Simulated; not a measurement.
# CH₃+ (singlet): one geometry, many settings, part 2 of 2

Gaussian basis; the settings change from run to run. The steps go on from the part before.

## Step 7: BCCD(T) on UHF/6-31G

File in.yaml:

```yaml
crystal:
  periodic: [false, false, false]
  atoms:
    - {symbol: C, position_ang: [0.000000, 0.000000, 0.000000]}
    - {symbol: H, position_ang: [1.093152, 0.013897, -0.000233]}
    - {symbol: H, position_ang: [-0.558612, 0.939744, -0.002802]}
    - {symbol: H, position_ang: [-0.534540, -0.953642, 0.003036]}
basis:
  gaussian: {orbitals: 6-31G}
total_charge: 1
magnetization: {spin_polarized: true, initial_magnetization: 0}
correlation: {method: bccd_t, electrons: all}
```

On the command line:

```
$ dft run in.yaml --threads 1 --pin off --events-out ev --progress --plain --max-ram 2393MiB
```

Standard output:

```text
Functional definition: HF
  name "HF"
  cite "Fock, Z. Phys. 61, 126 (1930) doi:10.1007/BF01340294"
  parent pbe
  exchange = exact_x
  correlation = 0
223 factors; integrals over basis functions are off by at most 2.9e-4 eV
mean field evaluation 1: about -1066.8285 eV, gradient 7.6e0 eV
mean field evaluation 2: about -1066.8239 eV, gradient 7.6e0 eV
mean field evaluation 4: about -1067.1129 eV, gradient 3.2e-1 eV
mean field evaluation 8: about -1067.1134 eV, gradient 3.0e-7 eV
mean field evaluation 16: about -1067.1134 eV, gradient 2.6e-4 eV
mean field -1067.11336986 eV, -39.2156930269 hartree, gradient 2.0e-6 eV, S^2 0.000000; 1 other end points of the search recorded, 0 dependent functions left out
reference -1067.11336986 eV, -39.2156930269 hartree; 4, 4 occupied and 11, 11 virtual orbitals, 223 factors
second order -1.81575102 eV of doubles, -0.00000000 eV of singles
cycle   1  -2.16111962 eV  change   -3.5e-1 eV  update   3.6e-2
cycle   2  -2.28566233 eV  change   -1.2e-1 eV  update   1.2e-2
cycle   3  -2.29090680 eV  change   -5.2e-3 eV  update   2.4e-3
cycle   4  -2.29151018 eV  change   -6.0e-4 eV  update   6.3e-4
cycle   5  -2.29147853 eV  change    3.2e-5 eV  update   1.5e-4
cycle   6  -2.29149395 eV  change   -1.5e-5 eV  update   3.9e-5
cycle   7  -2.29149640 eV  change   -2.4e-6 eV  update   7.8e-6
perturbative correction -0.02352240 eV, -0.0008644324 hartree
Total energy: -1069.42838866 eV, -39.3007683987 hartree
```

Wall time 0.72 s (1 thread of Intel Xeon Platinum 8375C at 2.90GHz, shared host).

From the report: ⟨S²⟩ of the determinant 0.000 (pure singlet: 0.00); correlation -2.3150 eV; largest double amplitude 0.06.

## Step 8: BCCD(T) on UHF/def2-TZVP

in.yaml: that of step 7 with these lines changed.

```diff
@@ -8,5 +8,5 @@
 basis:
-  gaussian: {orbitals: 6-31G}
+  gaussian: {orbitals: def2-TZVP}
 total_charge: 1
 magnetization: {spin_polarized: true, initial_magnetization: 0}
-correlation: {method: bccd_t, electrons: all}
+correlation: {method: bccd_t, electrons: outside_noble_gas}
```

The command is unchanged.

Standard output:

```text
Functional definition: HF
  name "HF"
  cite "Fock, Z. Phys. 61, 126 (1930) doi:10.1007/BF01340294"
  parent pbe
  exchange = exact_x
  correlation = 0
349 factors; integrals over basis functions are off by at most 1.4e-3 eV
mean field evaluation 1: about -1067.3886 eV, gradient 1.1e1 eV
mean field evaluation 2: about -1067.3876 eV, gradient 1.1e1 eV
mean field evaluation 4: about -1067.9705 eV, gradient 5.3e-1 eV
mean field evaluation 8: about -1067.9727 eV, gradient 3.2e-5 eV
mean field evaluation 16: about -1067.9727 eV, gradient 1.9e-6 eV
mean field -1067.97268471 eV, -39.2472722652 hartree, gradient 1.9e-6 eV, S^2 0.000000; 0 other end points of the search recorded, 0 dependent functions left out
1 core orbitals not correlated: weight in the atoms' cores, before any rotation towards them, 1.000 or more for the frozen orbitals, at most 0.000 for the correlated occupied ones
reference -1067.97268471 eV, -39.2472722652 hartree; 3, 3 occupied and 45, 45 virtual orbitals, 349 factors
second order -3.39622920 eV of doubles, -0.00000000 eV of singles
cycle   1  -3.86394325 eV  change   -4.7e-1 eV  update   3.9e-2
cycle   2  -4.00818400 eV  change   -1.4e-1 eV  update   1.3e-2
cycle   3  -4.01624788 eV  change   -8.1e-3 eV  update   2.4e-3
cycle   4  -4.01603387 eV  change    2.1e-4 eV  update   5.1e-4
cycle   5  -4.01600639 eV  change    2.7e-5 eV  update   9.5e-5
cycle   6  -4.01600103 eV  change    5.4e-6 eV  update   1.6e-5
cycle   7  -4.01600631 eV  change   -5.3e-6 eV  update   4.3e-6
perturbative correction -0.07815714 eV, -0.0028722218 hartree
Total energy: -1072.06684815 eV, -39.3977299967 hartree
```

It took 1.4 s on 1 thread of Intel Xeon Platinum 8375C at 2.90GHz, shared host.

From the report: ⟨S²⟩ of the determinant 0.000 (pure singlet: 0.00); correlation -4.0942 eV; largest double amplitude 0.05.

## Step 9: CCSDT on RHF/def2-mTZVP

in.yaml: that of step 8 with these lines changed.

```diff
@@ -8,5 +8,5 @@
 basis:
-  gaussian: {orbitals: def2-TZVP}
+  gaussian: {orbitals: def2-mTZVP}
 total_charge: 1
-magnetization: {spin_polarized: true, initial_magnetization: 0}
-correlation: {method: bccd_t, electrons: outside_noble_gas}
+magnetization: {spin_polarized: false}
+correlation: {method: ccsdt, electrons: all}
```

Same command.

Standard output:

```text
Functional definition: HF
  name "HF"
  cite "Fock, Z. Phys. 61, 126 (1930) doi:10.1007/BF01340294"
  parent pbe
  exchange = exact_x
  correlation = 0
483 factors; integrals over basis functions are off by at most 1.5e-7 eV
mean field evaluation 1: about -1067.2175 eV, gradient 1.5e1 eV
mean field evaluation 2: about -1067.2141 eV, gradient 1.5e1 eV
mean field evaluation 4: about -1067.7724 eV, gradient 7.0e-1 eV
mean field evaluation 8: about -1067.7743 eV, gradient 2.1e-5 eV
mean field evaluation 16: about -1067.7743 eV, gradient 2.6e-6 eV
mean field -1067.77433110 eV, -39.2399829046 hartree, gradient 2.6e-6 eV, S^2 0.000000; 0 other end points of the search recorded, 0 dependent functions left out
reference -1067.77433110 eV, -39.2399829046 hartree; 4, 4 occupied and 24, 24 virtual orbitals, 483 factors
second order -3.11724624 eV of doubles, -0.00000000 eV of singles
cycle   1  -3.54951728 eV  change   -4.3e-1 eV  update   4.2e-2
cycle   2  -3.74623300 eV  change   -2.0e-1 eV  update   1.5e-2
cycle   3  -3.76006344 eV  change   -1.4e-2 eV  update   3.2e-3
cycle   4  -3.76071350 eV  change   -6.5e-4 eV  update   1.1e-3
cycle   5  -3.76081800 eV  change   -1.0e-4 eV  update   3.7e-4
cycle   6  -3.76090570 eV  change   -8.8e-5 eV  update   1.2e-4
cycle   7  -3.76095480 eV  change   -4.9e-5 eV  update   4.1e-5
cycle   8  -3.76094656 eV  change    8.2e-6 eV  update   8.2e-6
cycle   9  -3.76094117 eV  change    5.4e-6 eV  update   2.0e-6
cycle  10  -3.76094172 eV  change   -5.5e-7 eV  update   5.2e-7
Total energy: -1071.53527282 eV, -39.3781949634 hartree
```

Wall time 0.66 s (1 thread of Intel Xeon Platinum 8375C at 2.90GHz, shared host).

From the report: correlation -3.7609 eV; T1 0.005; largest double amplitude 0.06.

## Step 10: MRCISD+Q(4,7)/def2-SVP

in.yaml: that of step 9 with these lines changed.

```diff
@@ -8,5 +8,4 @@
 basis:
-  gaussian: {orbitals: def2-mTZVP}
+  gaussian: {orbitals: def2-SVP}
 total_charge: 1
-magnetization: {spin_polarized: false}
-correlation: {method: ccsdt, electrons: all}
+correlation: {method: fic_mrcisd_q, electrons: valence, active_space: {window: {electrons: 4, orbitals: 7}}}
```

The command is unchanged.

Standard output:

```text
Functional definition: HF
  name "HF"
  cite "Fock, Z. Phys. 61, 126 (1930) doi:10.1007/BF01340294"
  parent pbe
  exchange = exact_x
  correlation = 0
306 factors; integrals over basis functions are off by at most 1.3e-3 eV
mean field evaluation 1: about -1066.3239 eV, gradient 1.2e1 eV
mean field evaluation 2: about -1066.3224 eV, gradient 1.2e1 eV
mean field evaluation 4: about -1066.7394 eV, gradient 5.6e-1 eV
mean field evaluation 8: about -1066.7405 eV, gradient 6.0e-5 eV
mean field -1066.74051524 eV, -39.2019908723 hartree, gradient 1.5e-6 eV, S^2 0.000000; 0 other end points of the search recorded, 0 dependent functions left out
reference -1066.74051524 eV, -39.2019908723 hartree; 4, 4 occupied and 25, 25 virtual orbitals, 306 factors
state -1068.26250625 eV, -39.2579230104 hartree
contracted CI cycle   1: correlation 0.00000000 eV, 0.0000000000 hartree, residual 1.31e1 eV
contracted CI cycle   2: correlation -1.91212950 eV, -0.0702694632 hartree, residual 2.96e0 eV
contracted CI cycle   3: correlation -2.01743218 eV, -0.0741392652 hartree, residual 8.95e-1 eV
contracted CI cycle   4: correlation -2.02779323 eV, -0.0745200266 hartree, residual 3.24e-1 eV
contracted CI cycle   5: correlation -2.02916367 eV, -0.0745703893 hartree, residual 1.17e-1 eV
contracted CI cycle   6: correlation -2.02936328 eV, -0.0745777250 hartree, residual 4.79e-2 eV
contracted CI cycle   7: correlation -2.02940092 eV, -0.0745791082 hartree, residual 2.31e-2 eV
contracted CI cycle   8: correlation -2.02940961 eV, -0.0745794276 hartree, residual 1.04e-2 eV
contracted CI cycle   9: correlation -2.02941103 eV, -0.0745794797 hartree, residual 3.67e-3 eV
contracted CI cycle  10: correlation -2.02941119 eV, -0.0745794858 hartree, residual 1.17e-3 eV
state -1068.26250625 eV, -39.2579230104 hartree; corrected -1070.35042897 eV, -39.3346527549 hartree
Total energy: -1070.35042897 eV, -39.3346527549 hartree
```

It took 3.6 s on 1 thread of Intel Xeon Platinum 8375C at 2.90GHz, shared host.

From the report: 221 determinants; active occupations 1.97, 1.97, 0.02, 0.02, 0.01, 0.00, 0.00.

## Step 11: The runs in one table

| level | correlated | functions | energy (eV) | time |
| --- | --- | --- | --- | --- |
| BCCD on UHF/def2-SVP | all | 29 | -1070.3499 | 0.54 s |
| BCCD(T) on RHF/6-31++G** | all | 37 | -1071.4661 | 0.42 s |
| MRCISD+Q(relaxed)(6,4)/cc-pVDZ (excited root 1 of an average) | valence | 29 | -1065.1317 | 0.69 s |
| NEVPT4(SD)(6,6)/cc-pVDZ (beside a point charge) | valence | 29 | -1068.2620 | 0.84 s |
| CISD/def2-SVPD | outside noble gas | 44 | -1070.2877 | 2 s |
| BCCD(T) on UHF/6-31G | all | 15 | -1069.4284 | 0.72 s |
| BCCD(T) on UHF/def2-TZVP | outside noble gas | 49 | -1072.0668 | 1.4 s |
| CCSDT on RHF/def2-mTZVP | all | 28 | -1071.5353 | 0.66 s |
| MRCISD+Q(4,7)/def2-SVP | valence | 29 | -1070.3504 | 3.6 s |

## Step 12: Results

What follows sums up all 2 parts.

| quantity | value |
| --- | --- |
| runs | 9 |
| quickest | BCCD(T) on RHF/6-31++G**, 0.42 s |
| slowest | MRCISD+Q(4,7)/def2-SVP, 3.6 s |

Total energies in different bases, with other cores or another treatment of relativity can't be set against each other. MRCISD+Q(4,7)/def2-SVP took 9 times as long as BCCD(T) on RHF/6-31++G**; the jobs differ in more than the method.
